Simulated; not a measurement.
According to r²SCAN (plane waves, PAW), Zn3N2 in the anti-bixbyite structure (Ia-3) relaxes to a = 9.716 Å. N on 8b has 6 nearest neighbours from 2.11 Å (octahedral). Against the elements it lies at -0.022 eV/atom, with no fitted shifts.

The Kohn–Sham gap is 0.12 eV (direct). The valence maximum lies at Γ and the conduction minimum at Γ.

Measured, for comparison: ΔH_f (eV/atom) -0.05 [room temperature; 298 K; as given in Rico Friedrich, Stefano Curtarolo, The Journal of Chemical Physics (2024), arXiv:2310.18187] against -0.02. The calculation is for a static lattice.

The r²SCAN relaxation kept the symmetry of its start. The references are the lowest solids computed at this level, not always the standard phases (solids in place of the gases).

Potentials: the later of the program's two PAW sets.
